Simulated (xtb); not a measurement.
xtb input (GFN2-xTB):

```bash
xtb mol.xyz --gfn 2 --ohess tight --chrg -1 --uhf 0
```
mol.xyz:
```
6

C     -0.51369919    -1.18248511     0.03757252
C      0.27004762    -0.04528079    -0.02389118
C     -0.29396559     1.25893932    -0.01551475
H     -0.02102421    -2.16227678     0.02144110
H      1.38535369    -0.10974479     0.01088839
N     -0.76867548     2.29996509    -0.01510957
```

Output:

```
           -------------------------------------------------
          |                Calculation Setup                |
           -------------------------------------------------

           -------------------------------------------------
          |                 G F N 2 - x T B                 |
           -------------------------------------------------

        Reference                      10.1021/acs.jctc.8b01176
      * Hamiltonian:
        H0-scaling (s, p, d)           1.850000    2.230000    2.230000
        zeta-weighting                 0.500000
      * Dispersion:
        s8                             2.700000
        a1                             0.520000
        a2                             5.000000
        s9                             5.000000
      * Repulsion:
        kExp                           1.500000    1.000000
        rExp                           1.000000
      * Coulomb:
        alpha                          2.000000
        third order                    shell-resolved
        anisotropic                    true
        a3                             3.000000
        a5                             4.000000
        cn-shift                       1.200000
        cn-exp                         4.000000
        max-rad                        5.000000

          ...................................................
          :                      SETUP                      :
          :.................................................:
          :  # basis functions                  18          :
          :  # atomic orbitals                  18          :
          :  # shells                           10          :
          :  # electrons                        20          :
          :  max. iterations                   250          :
          :  Hamiltonian                  GFN2-xTB          :
          :  restarted?                      false          :
          :  GBSA solvation                  false          :
          :  PC potential                    false          :
          :  electronic temp.          300.0000000     K    :
          :  accuracy                    1.0000000          :
          :  -> integral cutoff          0.2500000E+02      :
          :  -> integral neglect         0.1000000E-07      :
          :  -> SCF convergence          0.1000000E-05 Eh   :
          :  -> wf. convergence          0.1000000E-03 e    :
          :  Broyden damping             0.4000000          :
          :  net charge                         -1          :
          :  unpaired electrons                  0          :
          ...................................................

 iter      E             dE          RMSdq      gap      omega  full diag
   1    -10.5397520 -0.105398E+02  0.788E+00    2.88       0.0  T
   2    -10.5695240 -0.297721E-01  0.596E+00    1.68       1.0  T
   3    -10.5818141 -0.122901E-01  0.297E+00    2.12       1.0  T
   4    -10.5930487 -0.112346E-01  0.577E-01    1.83       1.0  T
   5    -10.5934489 -0.400194E-03  0.270E-01    1.86       1.0  T
   6    -10.5935215 -0.726523E-04  0.162E-01    1.89       1.0  T
[...]

           -------------------------------------------------
          |                Geometry Summary                 |
           -------------------------------------------------

      molecular mass/u    :       52.0547924
   center of mass at/Å    :       -0.3108131       0.5607917       0.0010988
  moments of inertia/u·Å² :        0.8069873E+01   0.9758724E+02   0.1056571E+03
rotational constants/cm⁻¹ :        0.2088959E+01   0.1727442E+00   0.1595504E+00

 * 2 selected distances

     #   Z          #   Z                                           value/Å
     1   6 C        2   6 C                                       1.3603013 (max)
     3   6 C        6   7 N                                       1.1622370 (min)

 * 2 distinct bonds (by element types)

   Z      Z             #   av. dist./Å        max./Å        min./Å
   6 C    6 C           1     1.3603013     1.3603013     1.3603013
   6 C    7 N           1     1.1622370     1.1622370     1.1622370

           -------------------------------------------------
          |               Frequency Printout                |
           -------------------------------------------------
 projected vibrational frequencies (cm⁻¹)
eigval :       -0.00    -0.00    -0.00     0.00     0.00     0.00
eigval :      217.90   331.33   564.50   647.60   936.38   979.95
eigval :     1140.64  1317.76  1450.69  2295.93  2378.21  2524.82
 reduced masses (amu)
   1: 12.86   2: 12.81   3:  9.59   4: 10.79   5: 10.90   6: 11.87   7: 11.49   8:  8.13
   9: 11.50  10:  8.16  11:  2.94  12:  9.39  13:  2.84  14:  5.22  15: 11.47  16: 12.62
  17:  1.80  18:  1.79
 IR intensities (km·mol⁻¹)
   1: 12.81   2:  8.22   3: 19.73   4:  9.00   5: 13.19   6: 17.02   7: 12.84   8:  5.58
   9: 15.67  10: 18.28  11:  0.31  12:  2.31  13: 15.97  14:  1.36  15: 66.49  16:712.16
  17:628.12  18:618.69
 Raman intensities (Ä⁴*amu⁻¹)
   1:  0.00   2:  0.00   3:  0.00   4:  0.00   5:  0.00   6:  0.00   7:  0.00   8:  0.00
   9:  0.00  10:  0.00  11:  0.00  12:  0.00  13:  0.00  14:  0.00  15:  0.00  16:  0.00
  17:  0.00  18:  0.00
 output can be read by thermo (or use thermo option).
 writing <g98.out> molden fake output.
Molecule has the following symmetry elements: (sigma)
It seems to be the Cs point group
 recommended (thermochemical) frequency scaling factor: 1.0
           -------------------------------------------------
          |             Thermodynamic Functions             |
           -------------------------------------------------

cs  symmetry found (for desy threshold:  0.10E+00) used in thermo

          ...................................................
          :                      SETUP                      :
          :.................................................:
          :  # frequencies                          12      :
          :  # imaginary freq.                       0      :
          :  linear?                             false      :
          :  only rotor calc.                    false      :
          :  symmetry                               cs      :
          :  rotational number                       1      :
          :  scaling factor                  1.0000000      :
          :  rotor cutoff                   50.0000000 cm⁻¹ :
          :  imag. cutoff                  -20.0000000 cm⁻¹ :
          :.................................................:

    mode    ω/cm⁻¹     T·S(HO)/kcal·mol⁻¹    T·S(FR)/kcal·mol⁻¹   T·S(vib)
   ------------------------------------------------------------------------
       1    217.90    -0.58928 ( 99.72%)    -0.62015 (  0.28%)    -0.58936
   ------------------------------------------------------------------------

   temp. (K)  partition function   enthalpy   heat capacity  entropy
                                   cal/mol     cal/K/mol   cal/K/mol   J/K/mol
 298.15  VIB   2.21                  851.334      6.801      4.436
         ROT  0.220E+05              888.752      2.981     22.854
         INT  0.488E+05             1740.087      9.781     27.290
         TR   0.363E+27             1481.254      4.968     37.755
         TOT                        3221.3405    14.7496    65.0450   272.1482

       T/K    H(0)-H(T)+PV         H(T)/Eh          T*S/Eh         G(T)/Eh
   ------------------------------------------------------------------------
    298.15    0.513353E-02    0.388179E-01    0.309050E-01    0.791289E-02
   ------------------------------------------------------------------------

         :::::::::::::::::::::::::::::::::::::::::::::::::::::
         ::                  THERMODYNAMIC                  ::
         :::::::::::::::::::::::::::::::::::::::::::::::::::::
         :: total free energy         -10.398699748669 Eh   ::
         ::.................................................::
         :: total energy              -10.406612637297 Eh   ::
         :: zero point energy           0.033684330117 Eh   ::
         :: G(RRHO) w/o ZPVE           -0.025771441489 Eh   ::
         :: G(RRHO) contrib.            0.007912888628 Eh   ::
         :::::::::::::::::::::::::::::::::::::::::::::::::::::

optimized geometry written to: xtbopt.xyz

           -------------------------------------------------
          | TOTAL ENERGY              -10.406612637297 Eh   |
          | TOTAL ENTHALPY            -10.367794774357 Eh   |
          | TOTAL FREE ENERGY         -10.398699748669 Eh   |
          | GRADIENT NORM               0.000431527480 Eh/α |
          | HOMO-LUMO GAP               2.269342163909 eV   |
           -------------------------------------------------

------------------------------------------------------------------------
------------------------------------------------------------------------
 total:
 SCF:
 ANC optimizer:
 analytical hessian:
Note: The following floating-point exceptions are signalling: IEEE_DENORMAL
normal termination of xtb
```

It need not be the lowest isomer of its formula. Whether it binds its extra electron was not tested at this geometry.
